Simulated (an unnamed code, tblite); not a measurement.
# The cluster Ni₂H: removing and adding an electron

Aim: the energy of removing and adding an electron for the cluster Ni₂H, by energy differences, and how well orbital energies stand in for it.

Program: unnamed code, Gaussian basis. Level of theory: as each input shows. These are calculated values, not measurements.

The runs, in order: charge +1 singlet, at the geometry of the doublet (PBE0-D4/def2-TZVP, PBE-D4/def2-TZVP, r2SCAN-D4/def2-TZVP, CCSD(T)/def2-TZVPP); charge -1 singlet, at the geometry of the doublet (PBE0-D4/def2-TZVPD, PBE-D4/def2-TZVPD, r2SCAN-D4/def2-TZVPD); charge +1 triplet, at the geometry of the doublet (PBE0-D4/def2-TZVP, PBE-D4/def2-TZVP, r2SCAN-D4/def2-TZVP); charge -1 triplet, at the geometry of the doublet (PBE0-D4/def2-TZVPD, PBE-D4/def2-TZVPD, r2SCAN-D4/def2-TZVPD); the starting doublet's energies come from earlier runs.

1 further run of the same task is left out (for a known fault of the program). Runs told in other sessions of the task aren't counted.

## Step 1: The geometry

The doublet was relaxed beforehand with r2SCAN-D4/def2-TZVP. At that level it is the lowest of the isomers that a small search found.

3 atoms, charge 0, spin multiplicity 2.

Atoms are counted from 1 here; the program's logs count them from 0.

Bond lengths: Ni1–Ni2 2.177 Å, Ni1–H3 1.564 Å, Ni2–H3 1.564 Å. Angles: Ni2–Ni1–H3 45.9°, Ni1–Ni2–H3 45.9°, Ni1–H3–Ni2 88.2°.

Coordinates:

```csv
atom,x (Å),y (Å),z (Å)
Ni1,0.2113,0.6786,-0.9055
Ni2,-0.6549,-0.0764,0.9437
H3,0.4435,-0.6022,-0.0382
```

No spin-orbit coupling is included.

## Step 2: Charge +1 singlet at the fixed geometry, PBE0-D4/def2-TZVP

The input, in.yaml:

```yaml
crystal:
  periodic: [false, false, false]
  atoms:
    - {symbol: Ni, position_ang: [0.211321, 0.678615, -0.905538]}
    - {symbol: Ni, position_ang: [-0.654862, -0.076373, 0.943727]}
    - {symbol: H, position_ang: [0.443550, -0.602231, -0.038189]}
basis:
  gaussian: {orbitals: def2-TZVP}
total_charge: 1
hamiltonian: {xc: pbe0, dispersion: d4}
output: {orbitals: {seedname: orbitals}}
```

Launch:

```console
$ dft run in.yaml --threads 4 --pin off --events-out ev --progress --plain --max-ram 3916MiB
```

Output:

```text
Functional definition: PBE0
  name "PBE0"
  cite "Adamo & Barone, J. Chem. Phys. 110, 6158 (1999) doi:10.1063/1.478522"
  cite "Perdew, Burke & Ernzerhof, Phys. Rev. Lett. 77, 3865 (1996) doi:10.1103/PhysRevLett.77.3865"
  parent pbe
  parameter a = 0.25
  parameter kappa = 0.804
  parameter beta = 0.06672455060314922
  exchange = (1 - a)*pbe_x(kappa = kappa, mu = beta*pi^2/3) + a*exact_x
  correlation = pbe_c(beta = beta)
928 factors; integrals over basis functions are off by at most 1.1e-3 eV
mean field evaluation 1: about -82020.9509 eV, gradient 2.6e2 eV
mean field evaluation 2: about -80784.5217 eV, gradient 7.7e2 eV
mean field evaluation 4: about -82063.7194 eV, gradient 1.2e2 eV
mean field evaluation 8: about -82078.1286 eV, gradient 4.7e1 eV
mean field evaluation 16: about -82080.4337 eV, gradient 4.5e-1 eV
mean field evaluation 32: about -82080.4879 eV, gradient 5.5e-1 eV
mean field evaluation 64: about -82079.7476 eV, gradient 2.1e1 eV
mean field -82080.58534824 eV, -3016.4058753287 hartree, gradient 7.2e-6 eV, S^2 0.000000; 5 other end points of the search recorded, 0 dependent functions left out
reference -82080.58537965 eV, -3016.4058764830 hartree; 28, 28 occupied and 68, 68 virtual orbitals, 928 factors
Total energy: -82080.61877883 eV, -3016.4071038803 hartree
```

It took 6 s on 4 threads of Arm Neoverse N1, shared host.

Report: HOMO -13.07 eV, LUMO -10.36 eV.

## Step 3: Charge +1 singlet at the fixed geometry, PBE-D4/def2-TZVP

start.molden holds the orbitals of an earlier run on this state, given as this run's starting guess.

Edit in.yaml of step 2 so:

```diff
@@ -7,5 +7,6 @@
 basis:
-  gaussian: {orbitals: def2-TZVP}
+  gaussian: {orbitals: def2-TZVP, initial_orbitals: start.molden}
 total_charge: 1
-hamiltonian: {xc: pbe0, dispersion: d4}
+hamiltonian: {xc: pbe, dispersion: d4}
+scf: {omitted_lower_state_checks: [starts]}
 output: {orbitals: {seedname: orbitals}}
```

The command is unchanged.

Output:

```text
Functional definition: PBE
  name "PBE"
  cite "Perdew, Burke & Ernzerhof, Phys. Rev. Lett. 77, 3865 (1996) doi:10.1103/PhysRevLett.77.3865"
  parent pbe
  parameter kappa = 0.804
  parameter beta = 0.06672455060314922
  exchange = pbe_x(kappa = kappa, mu = beta*pi^2/3)
  correlation = pbe_c(beta = beta)
these checks for a lower state are left out or cut short: starts
938 factors; their error is unknown
mean field evaluation 1: about -82081.9436 eV, gradient 1.1e1 eV
mean field evaluation 2: about -82082.3062 eV, gradient 1.3e0 eV
mean field evaluation 4: about -82082.3812 eV, gradient 9.0e-2 eV
mean field evaluation 8: about -82082.3479 eV, gradient 3.7e-3 eV
mean field evaluation 16: about -82082.3479 eV, gradient 1.9e-5 eV
mean field -82082.34790683 eV, -3016.4706481624 hartree, gradient 8.3e-6 eV, S^2 0.000000; 0 other end points of the search recorded, 0 dependent functions left out
reference -82082.34794817 eV, -3016.4706496817 hartree; 28, 28 occupied and 68, 68 virtual orbitals, 938 factors
Total energy: -82082.38805432 eV, -3016.4721235554 hartree
Checks for a lower state left out: starts
```

Run time: 2.7 s. Hardware: 4 threads of Arm Neoverse N1, shared host.

Report: HOMO -11.43 eV, LUMO -12.17 eV. Doubts: an empty level lies below a filled one.

## Step 4: Charge +1 singlet at the fixed geometry, r2SCAN-D4/def2-TZVP

Edit in.yaml of step 3 so:

```diff
@@ -9,3 +9,3 @@
 total_charge: 1
-hamiltonian: {xc: pbe, dispersion: d4}
+hamiltonian: {xc: r2scan, dispersion: d4}
 scf: {omitted_lower_state_checks: [starts]}
```

Same command.

Output:

```text
Functional definition: r2SCAN
  name "r2SCAN"
  cite "Furness, Kaplan, Ning, Perdew & Sun, J. Phys. Chem. Lett. 11, 8208 (2020) doi:10.1021/acs.jpclett.0c02405"
  cite "Furness, Kaplan, Ning, Perdew & Sun, J. Phys. Chem. Lett. 11, 9248 (2020) doi:10.1021/acs.jpclett.0c03077"
  parent r2scan
  parameter k0 = 0.174
  parameter k1 = 0.065
  parameter a1 = 4.9479
  exchange = r2scan_x(k0 = k0, k1 = k1, a1 = a1)
  correlation = r2scan_c
these checks for a lower state are left out or cut short: starts
938 factors; their error is unknown
mean field evaluation 1: about -82093.4694 eV, gradient 6.8e0 eV
mean field evaluation 2: about -82093.6507 eV, gradient 1.0e0 eV
mean field evaluation 4: about -82093.6926 eV, gradient 1.1e-1 eV
mean field evaluation 8: about -82093.6606 eV, gradient 2.5e-4 eV
mean field evaluation 16: about -82093.6606 eV, gradient 6.0e-4 eV
mean field -82093.66058448 eV, -3016.8863813980 hartree, gradient 1.9e-6 eV, S^2 0.000000; 0 other end points of the search recorded, 0 dependent functions left out
reference -82093.66059820 eV, -3016.8863819021 hartree; 28, 28 occupied and 68, 68 virtual orbitals, 938 factors
Total energy: -82093.66793700 eV, -3016.8866515981 hartree
Checks for a lower state left out: starts
```

It took 7 s on 4 threads of Arm Neoverse N1, shared host.

From the report: HOMO -11.42 eV, LUMO -11.75 eV. Doubts: an empty level lies below a filled one.

## Step 5: Charge +1 singlet at the fixed geometry, CCSD(T)/def2-TZVPP

Edit in.yaml of step 4 so:

```diff
@@ -7,5 +7,5 @@
 basis:
-  gaussian: {orbitals: def2-TZVP, initial_orbitals: start.molden}
+  gaussian: {orbitals: def2-TZVPP, initial_orbitals: start.molden}
 total_charge: 1
-hamiltonian: {xc: r2scan, dispersion: d4}
+correlation: {method: ccsd_t}
 scf: {omitted_lower_state_checks: [starts]}
```

Launched as before.

Output:

```text
Functional definition: HF
  name "HF"
  cite "Fock, Z. Phys. 61, 126 (1930) doi:10.1007/BF01340294"
  parent pbe
  exchange = exact_x
  correlation = 0
these checks for a lower state are left out or cut short: starts
981 factors; integrals over basis functions are off by at most 1.3e-3 eV
mean field evaluation 1: about -82005.9165 eV, gradient 3.5e1 eV
mean field evaluation 2: about -82008.6312 eV, gradient 7.4e0 eV
mean field evaluation 4: about -82009.2170 eV, gradient 2.4e0 eV
mean field evaluation 8: about -82009.4993 eV, gradient 2.5e-2 eV
mean field evaluation 16: about -82002.4510 eV, gradient 5.3e1 eV
mean field evaluation 32: about -82005.4266 eV, gradient 3.4e-1 eV
mean field evaluation 64: about -82007.0424 eV, gradient 7.8e-1 eV
mean field -82009.49930322 eV, -3013.7935113583 hartree, gradient 9.5e-6 eV, S^2 0.000000; 1 other end points of the search recorded, 0 dependent functions left out; unrestricted orbitals would lower it
mean field evaluation 96: about -82014.0998 eV, gradient 8.7e-2 eV
mean field evaluation 128: about -82005.3278 eV, gradient 2.5e0 eV
mean field evaluation 160: about -82005.6679 eV, gradient 2.8e0 eV
determinant -82009.49930322 eV, -3013.7935113583 hartree, with singles and doubles -82049.93730647 eV, -3015.2795805677 hartree
determinant -82007.11737513 eV, -3013.7059771155 hartree, with singles and doubles -82049.74886112 eV, -3015.2726553288 hartree
determinant -82009.49930322 eV, -3013.7935113583 hartree, with singles and doubles -82050.08758366 eV, -3015.2851031527 hartree
determinant -82007.11737513 eV, -3013.7059771155 hartree, with singles and doubles -82049.53488614 eV, -3015.2647918936 hartree
unrestricted determinant -82014.13070220 eV, -3013.9637121314 hartree, S^2 1.0284
10 core orbitals not correlated: weight in the atoms' cores, before any rotation towards them, 1.000 or more for the frozen orbitals, at most 0.000 for the correlated occupied ones
reference -82009.49930322 eV, -3013.7935113583 hartree; 18, 18 occupied and 114, 114 virtual orbitals, 981 factors
second order -42.85267464 eV of doubles, -0.00000000 eV of singles
cycle   1  -40.68884384 eV  change   -1.0e-1 eV  update   1.7e-2
cycle   2  -40.61990860 eV  change    6.9e-2 eV  update   1.3e-2
cycle   3  -40.61899601 eV  change    9.1e-4 eV  update   1.0e-2
cycle   4  -40.63562376 eV  change   -1.7e-2 eV  update   8.9e-3
cycle   5  -40.64598762 eV  change   -1.0e-2 eV  update   8.4e-3
cycle   6  -40.64630450 eV  change   -3.2e-4 eV  update   8.3e-3
cycle   7  -40.65908272 eV  change   -1.3e-2 eV  update   8.4e-3
cycle   8  -40.64917217 eV  change    9.9e-3 eV  update   8.7e-3
cycle   9  -40.64932438 eV  change   -1.5e-4 eV  update   8.8e-3
cycle  10  -40.62835073 eV  change    2.1e-2 eV  update   8.8e-3
cycle  11  -40.62244000 eV  change    5.9e-3 eV  update   8.8e-3
cycle  12  -40.61234895 eV  change    1.0e-2 eV  update   8.4e-3
cycle  13  -40.60465088 eV  change    7.7e-3 eV  update   8.0e-3
cycle  14  -40.58988721 eV  change    1.5e-2 eV  update   7.6e-3
cycle  15  -40.58660814 eV  change    3.3e-3 eV  update   8.1e-3
cycle  16  -40.61164555 eV  change   -2.5e-2 eV  update   6.9e-3
cycle  17  -40.58673209 eV  change    2.5e-2 eV  update   1.5e-2
cycle  18  -40.59541232 eV  change   -8.7e-3 eV  update   9.4e-3
cycle  19  -40.56833110 eV  change    2.7e-2 eV  update   1.1e-2
cycle  20  -40.59156534 eV  change   -2.3e-2 eV  update   5.6e-3
cycle  21  -40.54468127 eV  change    4.7e-2 eV  update   1.2e-2
cycle  22  -40.56413066 eV  change   -1.9e-2 eV  update   6.5e-3
cycle  23  -40.57305426 eV  change   -8.9e-3 eV  update   5.0e-3
cycle  24  -40.57742540 eV  change   -4.4e-3 eV  update   5.3e-3
cycle  25  -40.58297580 eV  change   -5.6e-3 eV  update   5.1e-3
cycle  26  -40.57747447 eV  change    5.5e-3 eV  update   5.0e-3
cycle  27  -40.57710466 eV  change    3.7e-4 eV  update   4.4e-3
cycle  28  -40.58196812 eV  change   -4.9e-3 eV  update   4.6e-3
cycle  29  -40.58596677 eV  change   -4.0e-3 eV  update   4.1e-3
cycle  30  -40.58389574 eV  change    2.1e-3 eV  update   4.0e-3
cycle  31  -40.60151153 eV  change   -1.8e-2 eV  update   4.1e-3
cycle  32  -40.60744504 eV  change   -5.9e-3 eV  update   8.3e-3
cycle  33  -40.60999303 eV  change   -2.5e-3 eV  update   6.1e-3
cycle  34  -40.61781799 eV  change   -7.8e-3 eV  update   2.4e-3
cycle  35  -40.62605838 eV  change   -8.2e-3 eV  update   3.0e-3
cycle  36  -40.63369991 eV  change   -7.6e-3 eV  update   5.5e-3
cycle  37  -40.62794894 eV  change    5.8e-3 eV  update   2.4e-3
cycle  38  -40.62688675 eV  change    1.1e-3 eV  update   1.3e-3
cycle  39  -40.62770415 eV  change   -8.2e-4 eV  update   1.7e-3
cycle  40  -40.62711252 eV  change    5.9e-4 eV  update   9.0e-4
cycle  41  -40.62882988 eV  change   -1.7e-3 eV  update   8.4e-4
cycle  42  -40.62718825 eV  change    1.6e-3 eV  update   7.3e-4
cycle  43  -40.62769306 eV  change   -5.0e-4 eV  update   7.6e-4
cycle  44  -40.62900354 eV  change   -1.3e-3 eV  update   6.9e-4
cycle  45  -40.63069033 eV  change   -1.7e-3 eV  update   6.3e-4
cycle  46  -40.63104760 eV  change   -3.6e-4 eV  update   6.2e-4
cycle  47  -40.63236806 eV  change   -1.3e-3 eV  update   6.1e-4
cycle  48  -40.63139042 eV  change    9.8e-4 eV  update   5.8e-4
cycle  49  -40.63173607 eV  change   -3.5e-4 eV  update   5.6e-4
cycle  50  -40.63163765 eV  change    9.8e-5 eV  update   5.2e-4
cycle  51  -40.63141844 eV  change    2.2e-4 eV  update   5.0e-4
cycle  52  -40.63079318 eV  change    6.3e-4 eV  update   4.1e-4
cycle  53  -40.63027746 eV  change    5.2e-4 eV  update   3.3e-4
cycle  54  -40.63009983 eV  change    1.8e-4 eV  update   2.1e-4
cycle  55  -40.62968661 eV  change    4.1e-4 eV  update   1.7e-4
cycle  56  -40.62949057 eV  change    2.0e-4 eV  update   1.2e-4
cycle  57  -40.62937130 eV  change    1.2e-4 eV  update   7.9e-5
cycle  58  -40.62919444 eV  change    1.8e-4 eV  update   5.1e-5
cycle  59  -40.62914656 eV  change    4.8e-5 eV  update   3.4e-5
cycle  60  -40.62912294 eV  change    2.4e-5 eV  update   2.1e-5
cycle  61  -40.62911130 eV  change    1.2e-5 eV  update   1.4e-5
cycle  62  -40.62908984 eV  change    2.1e-5 eV  update   1.2e-5
cycle  63  -40.62908756 eV  change    2.3e-6 eV  update   9.1e-6
cycle  64  -40.62910221 eV  change   -1.5e-5 eV  update   7.2e-6
cycle  65  -40.62909161 eV  change    1.1e-5 eV  update   5.4e-6
cycle  66  -40.62910531 eV  change   -1.4e-5 eV  update   5.1e-6
cycle  67  -40.62910457 eV  change    7.4e-7 eV  update   4.5e-6
cycle  68  -40.62910916 eV  change   -4.6e-6 eV  update   4.1e-6
cycle   1  -40.62911084 eV  update   3.7e-6
cycle   2  -40.62910855 eV  change    2.3e-6 eV  update   3.1e-6
cycle   3  -40.62910793 eV  change    6.2e-7 eV  update   3.6e-6
cycle   4  -40.62910840 eV  change   -4.7e-7 eV  update   3.4e-6
cycle   5  -40.62910868 eV  change   -2.8e-7 eV  update   3.3e-6
cycle   6  -40.62911075 eV  change   -2.1e-6 eV  update   3.3e-6
cycle   7  -40.62911343 eV  change   -2.7e-6 eV  update   3.0e-6
cycle   8  -40.62911566 eV  change   -2.2e-6 eV  update   2.8e-6
cycle   9  -40.62911655 eV  change   -8.9e-7 eV  update   2.5e-6
cycle  10  -40.62911760 eV  change   -1.1e-6 eV  update   2.4e-6
cycle  11  -40.62911966 eV  change   -2.1e-6 eV  update   2.3e-6
cycle  12  -40.62912015 eV  change   -5.0e-7 eV  update   2.2e-6
cycle  13  -40.62912449 eV  change   -4.3e-6 eV  update   2.1e-6
cycle  14  -40.62912710 eV  change   -2.6e-6 eV  update   1.9e-6
perturbative correction -4.25124925 eV, -0.1562305283 hartree
WARN: the results are in doubt because among natural orbitals the method converges to other amplitudes
Total energy: -82054.37967957 eV, -3015.4428347681 hartree
In doubt: among natural orbitals the method converges to other amplitudes
Checks for a lower state left out: starts
```

Run time: 1.7 min. Hardware: 4 threads of Arm Neoverse N1, shared host; peak memory 1 GiB.

Hartree-Fock HOMO -13.16 eV, LUMO -5.01 eV; T1 0.144. Doubts: state flagged by the program, large T1 diagnostic, restricted state is unstable towards broken spin symmetry.

## Step 6: Vertical ionisation energy

Charged state less starting state, doublet to singlet; the starting state's energies are those of its earlier runs.

```csv
level,vertical ionisation energy (eV),time
HF/def2-TZVPP†,+9.49,
PBE-D4/def2-TZVP†,+8.25,11 s
r2SCAN-D4/def2-TZVP†,+8.06,32 s
PBE0-D4/def2-TZVP†,+8.58,37 s
MP2/def2-TZVPP†,+9.91,
CCSD/def2-TZVPP†,+8.14,
CCSD(T)/def2-TZVPP†,+5.26,3.8 min
```

Times add the two runs; a level without a time comes out of a correlated run. † marks a level with a doubtful state (flagged, unstable, out of aufbau order, or strongly spin-contaminated); such levels are left out of the summary. CCSD(T)/def2-TZVPP is no safe reference here (large T1 diagnostic, restricted state is unstable towards broken spin symmetry, spin contamination, state flagged by the program).

## Step 7: Charge -1 singlet at the fixed geometry, PBE0-D4/def2-TZVPD

The input, in.yaml:

```yaml
crystal:
  periodic: [false, false, false]
  atoms:
    - {symbol: Ni, position_ang: [0.211321, 0.678615, -0.905538]}
    - {symbol: Ni, position_ang: [-0.654862, -0.076373, 0.943727]}
    - {symbol: H, position_ang: [0.443550, -0.602231, -0.038189]}
basis:
  gaussian: {orbitals: def2-TZVPD}
total_charge: -1
hamiltonian: {xc: pbe0, dispersion: d4}
output: {orbitals: {seedname: orbitals}}
```

The command is unchanged.

Output:

```text
Functional definition: PBE0
  name "PBE0"
  cite "Adamo & Barone, J. Chem. Phys. 110, 6158 (1999) doi:10.1063/1.478522"
  cite "Perdew, Burke & Ernzerhof, Phys. Rev. Lett. 77, 3865 (1996) doi:10.1103/PhysRevLett.77.3865"
  parent pbe
  parameter a = 0.25
  parameter kappa = 0.804
  parameter beta = 0.06672455060314922
  exchange = (1 - a)*pbe_x(kappa = kappa, mu = beta*pi^2/3) + a*exact_x
  correlation = pbe_c(beta = beta)
990 factors; integrals over basis functions are off by at most 7.8e-4 eV
mean field evaluation 1: about -82084.1348 eV, gradient 7.2e1 eV
mean field evaluation 2: about -82036.3025 eV, gradient 2.5e2 eV
mean field evaluation 4: about -82087.8686 eV, gradient 1.9e1 eV
mean field evaluation 8: about -82088.3108 eV, gradient 3.4e-1 eV
mean field evaluation 16: about -82088.3828 eV, gradient 2.2e-1 eV
mean field evaluation 32: about -82088.3855 eV, gradient 1.4e-5 eV
mean field -82088.38550603 eV, -3016.6925258404 hartree, gradient 1.3e-5 eV, S^2 0.000000; 5 other end points of the search recorded, 0 dependent functions left out
reference -82088.38552789 eV, -3016.6925266439 hartree; 29, 29 occupied and 76, 76 virtual orbitals, 990 factors
Total energy: -82088.43809573 eV, -3016.6944584763 hartree
```

Run time: 6 s. Hardware: 4 threads of Arm Neoverse N1, shared host.

HOMO 1.01 eV, LUMO 2.72 eV. Doubts: highest occupied level lies above zero.

## Step 8: Charge -1 singlet at the fixed geometry, PBE-D4/def2-TZVPD

Edit in.yaml of step 7 so:

```diff
@@ -7,5 +7,6 @@
 basis:
-  gaussian: {orbitals: def2-TZVPD}
+  gaussian: {orbitals: def2-TZVPD, initial_orbitals: start.molden}
 total_charge: -1
-hamiltonian: {xc: pbe0, dispersion: d4}
+hamiltonian: {xc: pbe, dispersion: d4}
+scf: {omitted_lower_state_checks: [starts]}
 output: {orbitals: {seedname: orbitals}}
```

Same command.

Output:

```text
Functional definition: PBE
  name "PBE"
  cite "Perdew, Burke & Ernzerhof, Phys. Rev. Lett. 77, 3865 (1996) doi:10.1103/PhysRevLett.77.3865"
  parent pbe
  parameter kappa = 0.804
  parameter beta = 0.06672455060314922
  exchange = pbe_x(kappa = kappa, mu = beta*pi^2/3)
  correlation = pbe_c(beta = beta)
these checks for a lower state are left out or cut short: starts
975 factors; their error is unknown
mean field evaluation 1: about -82090.7067 eV, gradient 1.1e1 eV
mean field evaluation 2: about -82090.9829 eV, gradient 1.1e1 eV
mean field evaluation 4: about -82091.1277 eV, gradient 4.8e-2 eV
mean field evaluation 8: about -82091.0899 eV, gradient 2.1e-5 eV
mean field -82091.08985058 eV, -3016.7919086695 hartree, gradient 2.1e-5 eV, S^2 0.000000; 0 other end points of the search recorded, 0 dependent functions left out
reference -82091.08987917 eV, -3016.7919097203 hartree; 29, 29 occupied and 76, 76 virtual orbitals, 975 factors
Total energy: -82091.15337228 eV, -3016.7942430489 hartree
Checks for a lower state left out: starts
```

It took 1.4 s on 4 threads of Arm Neoverse N1, shared host.

Report: HOMO 1.74 eV, LUMO 1.78 eV. Doubts: highest occupied level lies above zero.

## Step 9: Charge -1 singlet at the fixed geometry, r2SCAN-D4/def2-TZVPD

Edit in.yaml of step 8 so:

```diff
@@ -9,3 +9,3 @@
 total_charge: -1
-hamiltonian: {xc: pbe, dispersion: d4}
+hamiltonian: {xc: r2scan, dispersion: d4}
 scf: {omitted_lower_state_checks: [starts]}
```

Launched as before.

Output:

```text
Functional definition: r2SCAN
  name "r2SCAN"
  cite "Furness, Kaplan, Ning, Perdew & Sun, J. Phys. Chem. Lett. 11, 8208 (2020) doi:10.1021/acs.jpclett.0c02405"
  cite "Furness, Kaplan, Ning, Perdew & Sun, J. Phys. Chem. Lett. 11, 9248 (2020) doi:10.1021/acs.jpclett.0c03077"
  parent r2scan
  parameter k0 = 0.174
  parameter k1 = 0.065
  parameter a1 = 4.9479
  exchange = r2scan_x(k0 = k0, k1 = k1, a1 = a1)
  correlation = r2scan_c
these checks for a lower state are left out or cut short: starts
975 factors; their error is unknown
mean field evaluation 1: about -82101.7469 eV, gradient 7.1e0 eV
mean field evaluation 2: about -82101.8246 eV, gradient 1.3e1 eV
mean field evaluation 4: about -82102.0493 eV, gradient 7.5e-2 eV
mean field evaluation 8: about -82102.0134 eV, gradient 2.5e-5 eV
mean field evaluation 16: about -82102.0134 eV, gradient 5.5e-5 eV
mean field -82102.01341290 eV, -3017.1933421806 hartree, gradient 7.1e-6 eV, S^2 0.000000; 0 other end points of the search recorded, 0 dependent functions left out
reference -82102.01342209 eV, -3017.1933425182 hartree; 29, 29 occupied and 76, 76 virtual orbitals, 975 factors
Total energy: -82102.02555159 eV, -3017.1937882692 hartree
Checks for a lower state left out: starts
```

It took 4 s on 4 threads of Arm Neoverse N1, shared host.

Report: HOMO 1.55 eV, LUMO 1.86 eV. Doubts: highest occupied level lies above zero.

## Step 10: Vertical electron affinity

Starting state less charged state (positive: the electron is bound), doublet to singlet; the starting state's energies are those of its earlier runs.

```csv
level,vertical electron affinity (eV),time
PBE-D4/def2-TZVPD,+0.48,12 s
r2SCAN-D4/def2-TZVPD†,+0.27,21 s
PBE0-D4/def2-TZVPD†,-0.81,12 s
```

Times add the two runs; a level without a time comes out of a correlated run. † marks a level with a doubtful state (flagged, unstable, out of aufbau order, or strongly spin-contaminated); such levels are left out of the summary.

Beside −ε(LUMO) of the starting state (over both spins):

```csv
level,−ε(LUMO) (eV),by difference (eV),mismatch (eV)
PBE-D4/def2-TZVPD,3.24,0.48,+2.76
```

(Continued in part 2 of 2.)
